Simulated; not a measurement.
System: chalcopyrite AgGaSe₂. Method: PBE (plane waves, PAW).

Run with plane-wave cutoff 520 eV, 8×8×8 k mesh, Fermi–Dirac smearing 0.01 eV, no spin polarisation, scalar-relativistic PAW data made under PBE.

Properties against volume:

Shape and atoms are relaxed at each volume.

| V (Å³/atom) | P (GPa) | direct gap at Γ (eV) | c (Å) | a (Å) |
|---|---|---|---|---|
| 24.705 | 2.26 | 0.314 | 11.076 | 5.974 |
| 25.219 | 1.06 | 0.263 | 11.175 | 6.009 |
| 25.734 | -0.01 | 0.215 | 11.262 | 6.047 |
| 26.249 | -0.95 | 0.173 | 11.353 | 6.082 |
| 26.763 | -1.80 | 0.132 | 11.440 | 6.118 |

A straight line through the gaps at Γ against ln V gives a volume deformation potential dE_g(Γ)/d ln V of -2.3 eV: the gap at Γ widens under compression.

Measured, for comparison: band gap 1.83 eV (temperature not stated, no zero-point or thermal correction, direct or pseudo-direct at Γ; as tabulated in Ghosh et al. (2024), arXiv:2401.16805).

Spin–orbit coupling is not included; it can close a gap this small.
